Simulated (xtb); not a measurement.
xtb input (GFN2-xTB):

```bash
xtb mol.xyz --gfn 2 --sp --chrg 0 --uhf 2
```
mol.xyz:
```
4

Al     0.23187625     0.21393038     0.53732096
F     -1.39691768    -0.36452529    -0.00911648
F     -0.33054831     0.98196711    -1.00539505
F      1.39253363    -0.92645237     0.23838126
```

Output:

```
           -------------------------------------------------
          |                Calculation Setup                |
           -------------------------------------------------

           -------------------------------------------------
          |                 G F N 2 - x T B                 |
           -------------------------------------------------

        Reference                      10.1021/acs.jctc.8b01176
      * Hamiltonian:
        H0-scaling (s, p, d)           1.850000    2.230000    2.230000
        zeta-weighting                 0.500000
      * Dispersion:
        s8                             2.700000
        a1                             0.520000
        a2                             5.000000
        s9                             5.000000
      * Repulsion:
        kExp                           1.500000    1.000000
        rExp                           1.000000
      * Coulomb:
        alpha                          2.000000
        third order                    shell-resolved
        anisotropic                    true
        a3                             3.000000
        a5                             4.000000
        cn-shift                       1.200000
        cn-exp                         4.000000
        max-rad                        5.000000

          ...................................................
          :                      SETUP                      :
          :.................................................:
          :  # basis functions                  22          :
          :  # atomic orbitals                  21          :
          :  # shells                            9          :
          :  # electrons                        24          :
          :  max. iterations                   250          :
          :  Hamiltonian                  GFN2-xTB          :
          :  restarted?                      false          :
          :  GBSA solvation                  false          :
          :  PC potential                    false          :
          :  electronic temp.          300.0000000     K    :
          :  accuracy                    1.0000000          :
          :  -> integral cutoff          0.2500000E+02      :
          :  -> integral neglect         0.1000000E-07      :
          :  -> SCF convergence          0.1000000E-05 Eh   :
          :  -> wf. convergence          0.1000000E-03 e    :
          :  Broyden damping             0.4000000          :
          :  net charge                          0          :
          :  unpaired electrons                  2          :
          ...................................................

 iter      E             dE          RMSdq      gap      omega  full diag
   1    -15.2929343 -0.152929E+02  0.110E+01    3.05       0.0  T
   2    -15.0612318  0.231703E+00  0.763E+00    3.70       1.0  T
   3    -15.2348059 -0.173574E+00  0.933E+00    4.05       1.0  T
   4    -15.2633018 -0.284959E-01  0.683E+00    4.27       1.0  T
   5    -15.2977876 -0.344859E-01  0.270E+00    4.43       1.0  T
   6    -15.3078665 -0.100788E-01  0.190E+00    4.52       1.0  T
   7    -15.3134755 -0.560898E-02  0.128E+00    4.54       1.0  T
   8    -15.3146184 -0.114297E-02  0.823E-01    4.56       1.0  T
   9    -15.3169415 -0.232310E-02  0.648E-01    4.53       1.0  T
  10    -15.3168045  0.136993E-03  0.671E-01    4.54       1.0  T
  11    -15.3175400 -0.735465E-03  0.519E-01    4.54       1.0  T
  12    -15.1608800  0.156660E+00  0.464E+00    4.55       1.0  T
  13    -15.1348997  0.259803E-01  0.500E+00    4.55       1.0  T
  14    -15.3153047 -0.180405E+00  0.968E-01    4.53       1.0  T
  15    -15.3186788 -0.337406E-02  0.282E-01    4.54       1.0  T
  16    -15.3130368  0.564194E-02  0.937E-01    4.55       1.0  T
  17    -15.3172298 -0.419303E-02  0.586E-01    4.54       1.0  T
  18    -15.3191640 -0.193417E-02  0.648E-02    4.55       1.0  T
  19    -15.3191786 -0.146188E-04  0.382E-02    4.55       1.3  T
  20    -15.3181192  0.105943E-02  0.391E-01    4.55       1.0  T
  21    -15.3191853 -0.106606E-02  0.344E-02    4.55       1.5  T
  22    -15.3171357  0.204958E-02  0.541E-01    4.55       1.0  T
  23    -15.3191725 -0.203685E-02  0.630E-02    4.55       1.0  T
  24    -15.3169644  0.220812E-02  0.563E-01    4.55       1.0  T
  25    -15.3191837 -0.221931E-02  0.455E-02    4.55       1.1  T
  26    -15.3172682  0.191558E-02  0.523E-01    4.55       1.0  T
  27    -15.3191000 -0.183189E-02  0.116E-01    4.55       1.0  T
  28    -15.3174279  0.167216E-02  0.500E-01    4.55       1.0  T
  29    -15.3190022 -0.157435E-02  0.166E-01    4.55       1.0  T
  30    -15.3172896  0.171269E-02  0.519E-01    4.55       1.0  T
  31    -15.3189943 -0.170479E-02  0.170E-01    4.55       1.0  T
  32    -15.3172059  0.178847E-02  0.530E-01    4.55       1.0  T
  33    -15.3188738 -0.166797E-02  0.215E-01    4.55       1.0  T
  34    -15.3176788  0.119505E-02  0.463E-01    4.55       1.0  T
  35    -15.3184579 -0.779152E-03  0.324E-01    4.55       1.0  T
  36    -15.3181891  0.268873E-03  0.377E-01    4.55       1.0  T
  37    -15.3181808  0.821508E-05  0.379E-01    4.55       1.0  T
  38    -15.3188935 -0.712654E-03  0.206E-01    4.55       1.0  T
  39    -15.3191276 -0.234119E-03  0.921E-02    4.55       1.0  T
  40    -15.3191575 -0.298531E-04  0.638E-02    4.55       1.0  T
  41    -15.3191855 -0.279848E-04  0.285E-03    4.55      17.5  T
  42    -15.3191851  0.313562E-06  0.745E-03    4.55       6.7  T
  43    -15.3191855 -0.363552E-06  0.269E-04    4.55     185.6  T
  44    -15.3191855  0.279555E-07  0.205E-03    4.55      24.4  T
  45    -15.3191855 -0.242667E-07  0.770E-04    4.55      64.9  T

   *** convergence criteria satisfied after 45 iterations ***

         #    Occupation            Energy/Eh            Energy/eV
      -------------------------------------------------------------
         1        2.0000           -0.8577050             -23.3393
       ...           ...                  ...                  ...
         7        2.0000           -0.5506493             -14.9839
         8        2.0000           -0.5496288             -14.9562
         9        1.9999           -0.5291282             -14.3983
        10        1.9790           -0.5243815             -14.2691
        11        1.9436           -0.5234083             -14.2427
        12        1.0776           -0.5183797             -14.1058
        13        1.0000           -0.3569079              -9.7120 (HOMO)
        14                         -0.1898535              -5.1662 (LUMO)
        15                         -0.1520384              -4.1372
        16                         -0.1170411              -3.1849
        17                         -0.0530375              -1.4432
        18                         -0.0318171              -0.8658
       ...                                ...                  ...
        21                          0.9901238              26.9426
      -------------------------------------------------------------
                  HL-Gap            0.1670544 Eh            4.5458 eV
             Fermi-level           -0.3970563 Eh          -10.8045 eV

 transition dipole moment (au) for excitation:          12          13
     X       Y       Z
  -0.0251  -0.0318   0.0235  total (au/Debye):    0.047   0.119
 dE (eV)             :    4.394
 oscillator strength :  0.33386E-03

 SCC (total)                   0 d,  0 h,  0 min,  0.016 sec
 SCC setup                      ...        0 min,  0.000 sec (  1.227%)
 Dispersion                     ...        0 min,  0.000 sec (  0.282%)
 classical contributions        ...        0 min,  0.000 sec (  0.194%)
 integral evaluation            ...        0 min,  0.001 sec (  6.958%)
 iterations                     ...        0 min,  0.011 sec ( 69.494%)
 molecular gradient             ...        0 min,  0.001 sec (  8.904%)
 printout                       ...        0 min,  0.002 sec ( 12.810%)

         :::::::::::::::::::::::::::::::::::::::::::::::::::::
         ::                     SUMMARY                     ::
         :::::::::::::::::::::::::::::::::::::::::::::::::::::
         :: total energy             -15.299297782820 Eh    ::
         :: gradient norm              0.024709198902 Eh/a0 ::
         :: HOMO-LUMO gap              4.545782153224 eV    ::
         ::.................................................::
         :: SCC energy               -15.319185461251 Eh    ::
         :: -> isotropic ES            0.042618695267 Eh    ::
         :: -> anisotropic ES         -0.000108061427 Eh    ::
         :: -> anisotropic XC         -0.001494461060 Eh    ::
         :: -> dispersion             -0.001221632830 Eh    ::
         :: repulsion energy           0.019887678431 Eh    ::
         :: add. restraining           0.000000000000 Eh    ::
         :: total charge               0.000000000000 e     ::
         :::::::::::::::::::::::::::::::::::::::::::::::::::::

           -------------------------------------------------
          |                Property Printout                |
           -------------------------------------------------

    * Orbital Energies and Occupations

         #    Occupation            Energy/Eh            Energy/eV
      -------------------------------------------------------------
         1        2.0000           -0.8577050             -23.3393
         2        2.0000           -0.8461583             -23.0251
         3        2.0000           -0.8232090             -22.4007
         4        2.0000           -0.5786550             -15.7460
         5        2.0000           -0.5713083             -15.5461
         6        2.0000           -0.5636407             -15.3374
         7        2.0000           -0.5506493             -14.9839
         8        2.0000           -0.5496288             -14.9562
         9        1.9999           -0.5291282             -14.3983
        10        1.9790           -0.5243815             -14.2691
        11        1.9436           -0.5234083             -14.2427
        12        1.0776           -0.5183797             -14.1058
        13        1.0000           -0.3569079              -9.7120 (HOMO)
        14                         -0.1898535              -5.1662 (LUMO)
        15                         -0.1520384              -4.1372
        16                         -0.1170411              -3.1849
        17                         -0.0530375              -1.4432
        18                         -0.0318171              -0.8658
        19                          0.3910453              10.6409
        20                          0.4392468              11.9525
        21                          0.9901238              26.9426
      -------------------------------------------------------------
                  HL-Gap            0.1670544 Eh            4.5458 eV
             Fermi-level           -0.3970563 Eh          -10.8045 eV

     #   Z          covCN         q      C6AA      α(0)
     1  13 Al       2.007     0.452   167.607    31.111
     2   9 F        0.708    -0.113    10.380     3.804
     3   9 F        0.708    -0.113    10.380     3.804
     4   9 F        0.672    -0.227    11.539     4.010

 Mol. C6AA /au·bohr⁶  :        469.675921
 Mol. C8AA /au·bohr⁸  :      26031.731917
 Mol. α(0) /au        :         42.729753

Wiberg/Mayer (AO) data.
largest (>0.10) Wiberg bond orders for each atom

 ---------------------------------------------------------------------------
     #   Z sym  total        # sym  WBO       # sym  WBO       # sym  WBO
 ---------------------------------------------------------------------------
     1  13 Al   2.691 --     4 F    1.195     2 F    0.748     3 F    0.748
     2   9 F    1.152 --     1 Al   0.748     3 F    0.389
     3   9 F    1.152 --     1 Al   0.748     2 F    0.389
Note: The following floating-point exceptions are signalling: IEEE_DENORMAL
normal termination of xtb
     4   9 F    1.224 --     1 Al   1.195
 ---------------------------------------------------------------------------

Topologies differ in total number of bonds
Writing topology from bond orders to xtbtopo.mol

molecular dipole:
                 x           y           z       tot (Debye)
 q only:       -0.033       0.449       0.573
   full:       -0.018       0.453       0.593       1.897
molecular quadrupole (traceless):
                xx          xy          yy          xz          yz          zz
 q only:       -1.790       1.579       0.087      -0.310       1.140       1.703
  q+dip:       -1.902       1.556       0.108      -0.327       1.313       1.794
   full:       -2.091       2.679       0.476      -1.119       0.352       1.615

           -------------------------------------------------
          | TOTAL ENERGY              -15.299297782820 Eh   |
          | GRADIENT NORM               0.024709198902 Eh/α |
          | HOMO-LUMO GAP               4.545782153224 eV   |
           -------------------------------------------------

------------------------------------------------------------------------
------------------------------------------------------------------------
 total:
 SCF:
```
